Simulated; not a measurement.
# SO2 (sulfur dioxide) at B3LYP/6-31G(d) (spherical functions)

Aim: the vertical ionisation energy of SO2 (sulfur dioxide) at B3LYP/6-31G* (spherical functions), from 2 runs. 

The calculation is run with an electronic-structure code.

41 further runs of the same task are left out: 1 that didn't finish, 40 set aside as unsound or not needed.

**What was measured.**

NIST CCCBDB quotes, for the gas: vertical ionisation energy 12.5 eV.

The results are compared with them further down.

**1. The molecule**

SO2 has 3 atoms, charge 0, and is taken as a singlet. SMILES: `O=S=O`. Geometry: relaxed at PBE0-D4/def2-TZVP.

Bond lengths: O1–S2 1.431 Å, S2–O3 1.431 Å. Angles: O1–S2–O3 118.9°.

**2. The energy at B3LYP/6-31G(d) (spherical functions)**

Contents of in.yaml:

```yaml
crystal:
  periodic: [false, false, false]
  atoms:
    - {symbol: O, position_ang: [-0.974420, 0.645900, -0.459510]}
    - {symbol: S, position_ang: [0.269520, 0.357380, 0.186790]}
    - {symbol: O, position_ang: [0.704900, -1.003280, 0.272720]}
basis:
  gaussian:
    orbitals: 6-31G_st_-spherical.json
total_charge: 0
hamiltonian:
  xc: {name: B3LYP}
accuracy: high
output: {orbitals: {seedname: orbitals}}
```

The basis set 6-31G* is read from a file made from the Basis Set Exchange's data (not shown).

The run is started by

```
$ dft run in.yaml --threads 1 --pin off --max-ram 3480MiB --events-out events.jsonl --progress --plain --runs-dir runs
```

The log of the run:

```text
Warning: RAYON_NUM_THREADS=1 ignored (pool sized by the plan → 1); use --threads N
Functional definition: B3LYP
  name "B3LYP"
  parameter a0 = 0.2
  parameter ax = 0.72
  parameter ac = 0.81
  exchange = (1 - a0 - ax)*slater_x + ax*b88_x + a0*exact_x
  correlation = (1 - ac)*vwn_rpa_c + ac*lyp_c
883 factors; integrals over basis functions are off by at most 3.4e-9 eV
mean field evaluation 1: about -14919.9230 eV, gradient 6.6e1 eV
mean field evaluation 2: about -14898.9384 eV, gradient 1.2e2 eV
mean field evaluation 4: about -14927.5887 eV, gradient 1.8e0 eV
mean field evaluation 8: about -14927.6051 eV, gradient 5.0e-2 eV
mean field evaluation 16: about -14927.6051 eV, gradient 3.3e-7 eV
mean field -14927.60507596 eV, -548.5793682473 hartree, gradient 5.5e-8 eV, S^2 0.000000; 0 other end points of the search recorded, 0 dependent functions left out
reference -14927.60509980 eV, -548.5793691235 hartree; 16, 16 occupied and 30, 30 virtual orbitals, 883 factors
Total energy: -14927.60509980 eV, -548.5793691235 hartree
```

Wall time 1.7 s (1 thread of Arm Neoverse V1, shared host); peak memory 0.11 GiB.

**3. The doublet cation**

Contents of molecule.yaml:

```yaml
crystal:
  periodic: [false, false, false]
  atoms:
    - {symbol: O, position_ang: [-0.974420, 0.645900, -0.459510]}
    - {symbol: S, position_ang: [0.269520, 0.357380, 0.186790]}
    - {symbol: O, position_ang: [0.704900, -1.003280, 0.272720]}
basis:
  gaussian:
    orbitals: 6-31G_st_-spherical.json
total_charge: 1
magnetization:
  spin_polarized: true
  initial_magnetization: 1
hamiltonian:
  xc: {name: B3LYP}
accuracy: high
output: {orbitals: {seedname: orbitals}}
```

The basis set 6-31G* is read from a file made from the Basis Set Exchange's data (not shown).

The run is started by

```
$ dft run molecule.yaml --threads 1 --pin off --max-ram 3480MiB --events-out events.jsonl --progress --plain --runs-dir runs
```

The log of the run, cut to the lines that bear on the results:

```text
Warning: RAYON_NUM_THREADS=1 ignored (pool sized by the plan → 1); use --threads N
[... 7 set-up lines as earlier in the session ...]
881 factors; integrals over basis functions are off by at most 3.4e-9 eV
mean field evaluation 1: about -14897.1298 eV, gradient 6.9e1 eV
mean field evaluation 2: about -14837.8713 eV, gradient 1.4e2 eV
mean field evaluation 4: about -14915.1392 eV, gradient 4.6e0 eV
mean field evaluation 8: about -14915.4083 eV, gradient 1.6e-1 eV
mean field evaluation 16: about -14915.4084 eV, gradient 6.7e-5 eV
mean field evaluation 32: about -14915.2357 eV, gradient 1.2e0 eV
mean field -14915.40842916 eV, -548.1311497446 hartree, gradient 2.1e-8 eV, S^2 0.757985; 2 other end points of the search recorded, 0 dependent functions left out
reference -14915.40845259 eV, -548.1311506057 hartree; 16, 15 occupied and 30, 31 virtual orbitals, 881 factors
Total energy: -14915.40845259 eV, -548.1311506057 hartree
```

Run time: 4.2 s. Hardware: 1 thread of Arm Neoverse V1, shared host; peak memory 0.15 GiB.

**4. Outcome**

At B3LYP/6-31G* (spherical functions):

| quantity | value |
| --- | --- |
| singlet SO2: total energy | -548.57937 Eh |
| singlet SO2: HOMO energy | -8.96 eV |
| singlet SO2: LUMO energy | -3.32 eV |
| singlet SO2: HOMO–LUMO gap | 5.64 eV |
| doublet cation: total energy | -548.13115 Eh |
| doublet cation: HOMO energy (highest over α and β) | -18.29 eV |
| doublet cation: LUMO energy (lowest over α and β) | -15.44 eV |
| doublet cation: ⟨S²⟩ | 0.758 |
| vertical ionisation energy (to the doublet cation) | 12.197 eV |

**Reading.** Removing an electron at fixed nuclei costs 12.20 eV (1177 kJ/mol). −ε(HOMO) before ionisation, 8.96 eV, is 3.24 eV below this ionisation energy. The measured vertical value is 12.50 eV (NIST CCCBDB): this level is 0.30 eV (2.4 %) too low.
